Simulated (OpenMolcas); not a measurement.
# KT2/6-31G run of CH3F (fluoromethane)

Aim: energy and forces of CH3F (fluoromethane). 

Program for the calculation: OpenMolcas 26.06.

8 further runs of the same task are left out: 8 set aside as unsound or not needed.

**Measured values to compare with.**

From NIST CCCBDB, for the gas: dipole moment 1.85 D.

The results are compared with them further down.

### Step 1. The system as given

The species is CH3F (5 atoms), meant as a singlet with charge 0. SMILES: `CF`. The shape is that of a PBE0-D4/def2-TZVP optimisation.

Bond lengths: C1–F2 1.376 Å, C1–H3 1.092 Å, C1–H4 1.092 Å, C1–H5 1.092 Å. Angles: F2–C1–H3 109.1°, F2–C1–H4 109.1°, F2–C1–H5 109.1°, H3–C1–H4 109.9°, H3–C1–H5 109.9°, H4–C1–H5 109.9°.

### Step 2. Energy and forces at KT2/6-31G

struct.xyz reads:

```xyz
5

C     -0.050700     0.032900     0.007800
F      1.094100    -0.710500    -0.168600
H     -0.918700    -0.626900    -0.058000
H     -0.104800     0.796000    -0.772000
H     -0.019800     0.508500     0.990700
```

job.input reads:

```
* CH3F Kohn-Sham DFT
>>> EXPORT MOLCAS_PRINT=2

&gateway
  baslib = $CurrDir
  coord = struct.xyz
  basis = 6-31G
  group = NoSym

&seward

&scf
  ksdft = KT2
  thresholds = 1e-06 0.001 0.001 0.01
  prorbitals = 1 1

&alaska
```

The basis set 6-31G is read from a file made from the Basis Set Exchange's data (not shown).

Launch:

```
$ export MOLCAS_MEM=1860
$ pymolcas job.input > job.log
```

Standard output:

```text
--- Start Module: gateway ---

                                              &GATEWAY

                       available to each process: 1.9 GB of memory, 1 thread

 Basis Set     1 Label: C.6-31G
 Basis set is read from library:.
 basistype.tbl is not found

 Basis Set     2 Label: F.6-31G
 Basis set is read from library:.
 basistype.tbl is not found

 Basis Set     3 Label: H.6-31G
 Basis set is read from library:.
 basistype.tbl is not found

++    Symmetry information:
      ---------------------

                    Character Table for C1

                             E
                    a        1  x, y, xy, Rz, z, xz, Ry, yz, Rx, I
--

++    Basis set information:
      ----------------------

      Basis set label: C.6-31G.........

      Electronic valence basis set:
      ------------------
      Associated Effective Charge   6.000000 au
      Associated Actual Charge      6.000000 au
      Nuclear Model: Point charge

      Shell  nPrim  nBasis  Cartesian Spherical Contaminant
         s      10       3        X
         p       4       2        X

      Basis set label: F.6-31G.........

      Electronic valence basis set:
      ------------------
      Associated Effective Charge   9.000000 au
      Associated Actual Charge      9.000000 au
      Nuclear Model: Point charge

      Shell  nPrim  nBasis  Cartesian Spherical Contaminant
         s      10       3        X
         p       4       2        X

      Basis set label: H.6-31G.........

      Electronic valence basis set:
      ------------------
      Associated Effective Charge   1.000000 au
      Associated Actual Charge      1.000000 au
      Nuclear Model: Point charge

      Shell  nPrim  nBasis  Cartesian Spherical Contaminant
         s       4       2        X
--

++    Molecular structure info:
      -------------------------

                    ************************************************
                    **** Cartesian Coordinates / bohr, angstrom ****
                    ************************************************

     Center  Label                x              y              z                     x              y              z
        1      C1              -0.095809       0.062172       0.014740             -0.050700       0.032900       0.007800
        2      F2               2.067549      -1.342650      -0.318608              1.094100      -0.710500      -0.168600
        3      H3              -1.736091      -1.184669      -0.109604             -0.918700      -0.626900      -0.058000
        4      H4              -0.198043       1.504222      -1.458869             -0.104800       0.796000      -0.772000
        5      H5              -0.037417       0.960926       1.872152             -0.019800       0.508500       0.990700

                    ***************************************
                    *    InterNuclear Distances / bohr    *
                    ***************************************

               1 C1            2 F2            3 H3            4 H4            5 H5
    1 C1       0.000000
    2 F2       2.600916        0.000000
    3 H3       2.064122        3.812653        0.000000
    4 H4       2.064336        3.812845        3.378793        0.000000
    5 H5       2.064254        3.812712        3.378821        3.378856        0.000000

                    *******************************************
                    *    InterNuclear Distances / angstrom    *
                    *******************************************

               1 C1            2 F2            3 H3            4 H4            5 H5
    1 C1       0.000000
    2 F2       1.376346        0.000000
    3 H3       1.092286        2.017569        0.000000
    4 H4       1.092399        2.017671        1.787980        0.000000
    5 H5       1.092356        2.017600        1.787995        1.788014        0.000000

                    **************************************
                    *    Valence Bond Angles / degree    *
                    **************************************
                          Atom centers                 Phi
                      2 F2       1 C1       3 H3       109.09
                      2 F2       1 C1       4 H4       109.09
                      2 F2       1 C1       5 H5       109.08
                      3 H3       1 C1       4 H4       109.85
                      3 H3       1 C1       5 H5       109.86
                      4 H4       1 C1       5 H5       109.85
--

            Nuclear Potential Energy             37.45125005 au

--- Stop Module: gateway /rc=_RC_ALL_IS_WELL_ ---

--- Start Module: seward ---

                                              &SEWARD

                       available to each process: 1.9 GB of memory, 1 thread

               SEWARD will generate:
                  Multipole Moment integrals up to order  2
                  Kinetic Energy integrals
                  Nuclear Attraction integrals (point charge)
                  One-Electron Hamiltonian integrals
                  Velocity integrals
                  Orbital angular momentum around (  1.0624  -0.6899  -0.1637 )
                  Velocity quadrupole around (  1.0624  -0.6899  -0.1637 )
                  Two-Electron Repulsion integrals

                   Integrals are discarded if absolute value <: 1.00E-14
                   Integral cutoff threshold is set to       <: 1.00E-16

            Nuclear Potential Energy             37.45125005 au

      Basis set specifications :
      Symmetry species         a
      Basis functions           24

--- Stop Module: seward /rc=_RC_ALL_IS_WELL_ ---

--- Start Module: scf ---

                                                &SCF

                       available to each process: 1.9 GB of memory, 1 thread

 ###############################################################################
 ###     Minimized-density-differences option turned off!                    ###
 ###############################################################################
++    Input section:
      --------------

      Header of the integral files:

      Cartesian coordinates in angstrom:
      -----------------------------------------------------
      No.  Label        X            Y            Z
      -----------------------------------------------------
       1   C1        -0.05070000   0.03290000   0.00780000
       2   F2         1.09410000  -0.71050000  -0.16860000
       3   H3        -0.91870000  -0.62690000  -0.05800000
       4   H4        -0.10480000   0.79600000  -0.77200000
       5   H5        -0.01980000   0.50850000   0.99070000
      -----------------------------------------------------
      Nuclear repulsion energy =   37.45125005
--

++    Orbital specifications:
      -----------------------

      Symmetry species               1
                                     a
      Frozen orbitals                0
      Occupied orbitals              9
      Secondary orbitals            15
      Deleted orbitals               0
      Total number of orbitals      24
      Number of basis functions     24
--

      Molecular charge                           0.000

      Numerical integration parameters
      --------------------------------
      Radial quadrature type:                         MHL
      Size of radial grid:                            75
      Lebedev angular grid:                           29
      Angular grid pruned with the crowding factor:  3.00E+00
                                 and fading factor:  6.00E+00
      Screening threshold for integral computation:   1.00E-11
      Radial quadrature accuracy:                     1.00E-25
      Maximum batch size:                             128
      AO values are stored on disk
      The same grid will be used for all iterations.

      DFT functional specifications
      -----------------------------
      Using Libxc version: 6.2.2
      Please cite the following reference:
      S. Lehtola, C. Steigemann, M. J.T. Oliveira, and M. A.L. Marques.,  SoftwareX 7, 1–5 (2018) doi:10.1016/j.softx.2017.11.002

      * Keal and Tozer, version 2

++    Optimization specifications:
      ----------------------------

      SCF Algorithm: Conventional
      D(i)-D(i-1) density differences are used
      Number of density matrices in core                 5
      Maximum number of NDDO SCF iterations            400
      Maximum number of HF SCF iterations              400
      Threshold for SCF energy change             1.00E-06
      Threshold for density matrix                1.00E-03
      Threshold for Fock matrix                   1.00E-03
      Threshold for linear dependence             1.00E-09
      Threshold at which DIIS is turned on        1.50E-01
      Maximum depth in the DIIS procedure                5
      Maximum depth in the BFGS Hessian update          30
      Threshold at which QNR/C2DIIS is turned on  7.50E-02
      Threshold for Norm(delta) (QNR/C2DIIS)      1.00E-02
      All orbitals punched on: SCFORB
--

      Input vectors read from INPORB
      Orbital file label: *Guess orbitals

++ Convergence information
                                   KT2        iterations: Energy and convergence statistics

Iter     Tot. KT2        One-elec.       Two-elec.     Energy      Max Dij or  Max Fij      DNorm      TNorm      AccCon     Time
         Energy          Energy          Energy        Change      Delta Norm                                                in Sec.
   1  -141.436992998  -284.121880894   105.233637849   0.00E+00    4.18E-01*   1.52E-01*    4.72E+00   5.86E+01   None         0.
   2  -141.304407484  -286.288419109   107.532761578   1.33E-01*   1.31E-01*   8.95E-02*    2.31E+00   5.94E+01   EDIIS        0.
   3  -141.631184638  -286.657720624   107.575285939  -3.27E-01*   6.60E-02*   3.24E-02*    5.85E-01   5.93E+01   c2DIIS       0.
   4  -141.629154773  -284.797000293   105.716595473   2.03E-03*   1.06E-01*   3.96E-02*    3.87E-01   5.88E+01   QNRc2DIIS    0.
   5  -141.623437022  -287.154182198   108.079495129   5.72E-03*   5.78E-02*   5.67E-02*    5.34E-01   5.94E+01   QNRc2DIIS    0.
   6  -141.637052143  -285.871194957   106.782892767  -1.36E-02*   9.04E-03    7.00E-03*    2.83E-01   5.91E+01   QNRc2DIIS    0.
   7  -141.637311025  -285.845795197   106.757234125  -2.59E-04*   6.89E-04    4.65E-04     3.33E-02   5.91E+01   QNRc2DIIS    0.
   8  -141.637313306  -285.844019559   106.755456206  -2.28E-06*   9.35E-04    2.88E-04     6.66E-03   5.91E+01   QNRc2DIIS    0.
   9  -141.637314399  -285.839573817   106.751009372  -1.09E-06*   2.23E-05    6.25E-06     9.27E-03   5.91E+01   QNRc2DIIS    0.
  10  -141.637314400  -285.839552707   106.750988260  -6.43E-10    9.95E-07    3.40E-07     2.00E-04   5.91E+01   QNRc2DIIS    0.

       Convergence after  10 Iterations
--

 *****************************************************************************************************************************
 *                                             SCF/KS-DFT Program, Final results                                             *
 *                                                       Final Results                                                       *
 *****************************************************************************************************************************

::    Total KS-DFT energy                            -141.6373143999
      One-electron energy                            -285.8395527065
      Two-electron energy                             106.7509882599
      Nuclear repulsion energy                         37.4512500467
      Kinetic energy (interpolated)                   139.7010636840
      Virial theorem                                    1.0138599569
      Total spin, S(S+1)                                0.0000000000
      Total spin, S                                     0.0000000000
      Max non-diagonal density matrix element           0.0000009338
      Max non-diagonal Fock matrix element              0.0000000831

      All orbitals with orbital energies smaller than  E(LUMO)+0.5 are printed

++    Molecular orbitals:
      -------------------

      Title: RKS-DFT orbitals

      Molecular orbitals for symmetry species 1: a

          Orbital            1         2         3         4         5         6         7         8         9        10
          Energy          -24.7049  -10.2981   -1.1110   -0.6460   -0.4253   -0.4253   -0.4211   -0.2778   -0.2778    0.0732
          Occ. No.          2.0000    2.0000    2.0000    2.0000    2.0000    2.0000    2.0000    2.0000    2.0000    0.0000

          Orbital           11        12        13        14        15        16
          Energy            0.0928    0.1388    0.1388    0.4917    0.5193    0.5193
          Occ. No.          0.0000    0.0000    0.0000    0.0000    0.0000    0.0000

--

++    Molecular charges:
      ------------------

      Mulliken charges per centre and basis function type
      ---------------------------------------------------

                C1      F2      H3      H4      H5
      1s       3.3253  3.9942  0.8381  0.8381  0.8381
      2px      0.7632  1.5971  0.0000  0.0000  0.0000
      2pz      1.1078  1.9341  0.0000  0.0000  0.0000
      2py      0.9673  1.7967  0.0000  0.0000  0.0000
      Total    6.1635  9.3222  0.8381  0.8381  0.8381

      N-E     -0.1635 -0.3222  0.1619  0.1619  0.1619

      Total electronic charge=   18.000000

      Total            charge=   -0.000000
--

++    Molecular properties:
      ---------------------

      Charge (e):
                      =   -0.0000
      Dipole Moment (debye):
      Origin of the operator (angstrom)=    0.5622   -0.3651   -0.0866
                   X= -1.5877E+00               Y=  1.0309E+00               Z=  2.4465E-01           Total=  1.9088E+00
      Quadrupole Moment (debye*angstrom):
      Origin of the operator (angstrom)=    0.5622   -0.3651   -0.0866
                  XX= -1.1729E+01              XY=  6.5018E-02              XZ=  1.5492E-02              YY= -1.1671E+01
                  YZ= -9.9507E-03              ZZ= -1.1631E+01
      In traceless form (debye*angstrom)
                  XX= -7.7695E-02              XY=  9.7526E-02              XZ=  2.3238E-02              YY=  9.0401E-03
                  YZ= -1.4926E-02              ZZ=  6.8655E-02
--

--- Stop Module: scf /rc=_RC_ALL_IS_WELL_ ---
--- Module scf spent 1 second ---

--- Start Module: alaska ---

                                              &ALASKA

                       available to each process: 1.9 GB of memory, 1 thread

                     Threshold for contributions to the gradient: 1.000E-07

                    ********************************************
                    * Symmetry Adapted Cartesian Displacements *
                    ********************************************

           Irreducible representation : a
           Basis function(s) of irrep: x, y, xy, Rz, z, xz, Ry, yz, Rx, I

 Basis Label        Type   Center Phase
   1   C1           x         1     1
   2   C1           y         1     1
   3   C1           z         1     1
   4   F2           x         2     1
   5   F2           y         2     1
   6   F2           z         2     1
   7   H3           x         3     1
   8   H3           y         3     1
   9   H3           z         3     1
  10   H4           x         4     1
  11   H4           y         4     1
  12   H4           z         4     1
  13   H5           x         5     1
  14   H5           y         5     1
  15   H5           z         5     1

                     No automatic utilization of translational and rotational invariance of the energy is employed.

 Rotational correction to the DFT gradient is turned off due to close-to-degeneracy problems!

 DFT contribution computed for a moving grid.

 Conventional ERI gradients!

 **************************************************
 *              Molecular gradients               *
 **************************************************

  Irreducible representation: a
 ------------------------------------------------------------------------------------------
                              X                       Y                       Z
 ------------------------------------------------------------------------------------------
  C1                2.63851147411138E-02   -1.72270717825578E-02   -4.05935182358652E-03
  F2               -3.17354052434702E-02    2.06137748296138E-02    4.89234889152912E-03
  H3                1.07811126157475E-03   -2.21958771002062E-03   -4.21799538383866E-04
  H4                2.05975748848675E-03   -3.90849636293211E-04   -1.33403405533494E-03
  H5                2.21242175229011E-03   -7.76265700737966E-04    9.22836525775850E-04
 ------------------------------------------------------------------------------------------

--- Stop Module: alaska /rc=_RC_ALL_IS_WELL_ ---

.##################.
.# Happy landing! #.
.##################.

    Timing: Wall=2.30 User=1.92 System=0.38
```

It took 2.5 s on 1 thread of Arm Neoverse V2, shared host; peak memory 0.37 GiB.

### Step 3. Summary of results

At KT2/6-31G:

| quantity | value |
| --- | --- |
| total energy | -141.63731 Eh |
| dipole moment | 1.91 D |
| HOMO energy | -7.56 eV |
| LUMO energy | 1.99 eV |
| HOMO–LUMO gap | 9.55 eV |
| largest force on an atom | 1.962 eV/Å |

**Reading.** The largest force is 1.96 eV/Å: the shape isn't a stationary point for this species at this level. Experiment gives 1.85 D for the dipole moment (NIST CCCBDB), so the computed value is 0.06 D (3 %) too high.
